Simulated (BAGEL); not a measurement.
**SiH2Cl2 (dichlorosilane (DCS)): a first try and a second**

Wanted: a single-point energy of SiH2Cl2 (dichlorosilane (DCS)), HF/pcseg-1 (density fitting with svp-jkfit).

The results are computed with BAGEL 1.2.2.

4 further runs of the same task are left out: 1 that didn't finish, 3 set aside as unsound or not needed.

**The experiment to reproduce.**

NIST CCCBDB quotes, for the gas: dipole moment 1.13 D.

The runs below are set against these values where they give the same quantity.

## (1) The structure to begin with

SiH2Cl2 has 5 atoms, charge 0, and is taken as a singlet. As SMILES, `Cl[SiH2]Cl`. Geometry: relaxed at PBE0-D4/def2-TZVP.

Bond lengths: Cl1–Si2 2.040 Å, Si2–Cl3 2.040 Å, Si2–H4 1.476 Å, Si2–H5 1.476 Å. Angles: Cl1–Si2–Cl3 110.1°, Cl1–Si2–H4 108.5°, Cl1–Si2–H5 108.5°, Cl3–Si2–H4 108.5°, Cl3–Si2–H5 108.5°, H4–Si2–H5 112.7°.

## (2) The input as first written

The input, job.json:

```json
{ "bagel" : [

{
  "title" : "molecule",
  "basis" : "pcseg-1.json",
  "df_basis" : "svp-jkfit",
  "angstrom" : false,
  "geometry" : [
    { "atom" : "Cl", "xyz" : [ -1.95794524, -0.74341826,  3.04113625 ] },
    { "atom" : "Si", "xyz" : [  0.25851453, -0.13549336, -0.05461309 ] },
    { "atom" : "Cl", "xyz" : [ -1.51026912,  2.26162423, -2.50199739 ] },
    { "atom" : "H", "xyz" : [  0.66518360, -2.57418493, -1.34397322 ] },
    { "atom" : "Me", "xyz" : [  2.63900253,  1.05182156,  0.78121278 ] }
  ]
},
{ "title" : "hf" },
{ "title" : "print", "file" : "orbitals.molden", "orbitals" : true }

]}
```

On the command line:

```
$ BAGEL_NUM_THREADS=1 BAGEL job.json > job.out
```

What it wrote:

```text
* using 1 threads per process

  ===============================================================
  ===============================================================

  ERROR: EXCEPTION RAISED:  Unknown Atom number in a basis set file. Requested: me
```

Wall time 0.12 s (1 thread of Arm Neoverse V1, shared host).

## (3) What went wrong

The program refused the input.

The telling line is `ERROR: EXCEPTION RAISED:  Unknown Atom number in a basis set file. Requested: me`. Cause: the input names an element that the program doesn't know.

## (4) The mended input

The input, input.json:

```json
{ "bagel" : [

{
  "title" : "molecule",
  "basis" : "pcseg-1.json",
  "df_basis" : "svp-jkfit",
  "geometry" : [
    { "atom" : "Cl", "xyz" : [    -1.95794524,    -0.74341826,     3.04113625 ] },
    { "atom" : "Si", "xyz" : [     0.25851453,    -0.13549336,    -0.05461309 ] },
    { "atom" : "Cl", "xyz" : [    -1.51026912,     2.26162423,    -2.50199739 ] },
    { "atom" : "H", "xyz" : [     0.66518360,    -2.57418493,    -1.34397322 ] },
    { "atom" : "H", "xyz" : [     2.63900253,     1.05182156,     0.78121278 ] }
  ]
},

{
  "title" : "hf"
},

{
  "title" : "print",
  "file" : "orbitals.molden",
  "orbitals" : true
}

]}
```

The basis set pcseg-1 is read from a file made from the Basis Set Exchange's data (not shown).

On the command line:

```
$ BAGEL_NUM_THREADS=1 BAGEL input.json > input.out
```

What it wrote:

```text
* using 1 threads per process

  ===============================================================
  ===============================================================

  *** Geometry ***

  { "atom" : "Cl", "xyz" : [     -1.957945,     -0.743418,      3.041136 ] },
  { "atom" : "Si", "xyz" : [      0.258515,     -0.135493,     -0.054613 ] },
  { "atom" : "Cl", "xyz" : [     -1.510269,      2.261624,     -2.501997 ] },
  { "atom" : "H", "xyz" : [      0.665184,     -2.574185,     -1.343973 ] },
  { "atom" : "H", "xyz" : [      2.639003,      1.051822,      0.781213 ] },

  Number of auxiliary basis functions:      420

  Since a DF basis is specified, we compute 2- and 3-index integrals:
    o Being stored without compression. Storage requirement is 0.014 GB

  Number of basis functions:       64
  Number of electrons      :       50

    * METHOD: MOLECULE                             0.15

  *** RHF ***

  === Nuclear Repulsion ===
   191.9634210610

      * DIIS with orbital gradients will be used.

  === RHF iteration (pcseg-1.json) ===
      0      -1209.03033758          0.01106422           0.04
      1      -1209.09408294          0.00455980           0.04
      2      -1209.10497780          0.00095536           0.04
      3      -1209.10556767          0.00011244           0.04
      4      -1209.10557903          0.00003674           0.04
      5      -1209.10558031          0.00000845           0.04
      6      -1209.10558038          0.00000173           0.04
      7      -1209.10558039          0.00000026           0.04
      8      -1209.10558039          0.00000008           0.04
      9      -1209.10558039          0.00000002           0.04
     10      -1209.10558039          0.00000000           0.04
    * SCF iteration converged.

    * Permanent dipole moment:
           (   -0.663812,     0.297941,     0.108082) a.u.

    * METHOD: HF                                   0.55

    * METHOD: PRINT                                0.01

  ===============================================================
```

It took 0.85 s on 1 thread of Arm Neoverse V1, shared host.

## (5) Results

Level: HF/pcseg-1 (density fitting with svp-jkfit).

| quantity | value |
| --- | --- |
| total energy | -1209.10558 Eh |
| dipole moment | 1.87 D |
| HOMO energy | -12.52 eV |
| LUMO energy | 2.96 eV |
| HOMO–LUMO gap | 15.48 eV |

In words: The measured dipole moment is 1.13 D (NIST CCCBDB); the computed value is 0.74 D (65 %) too high.
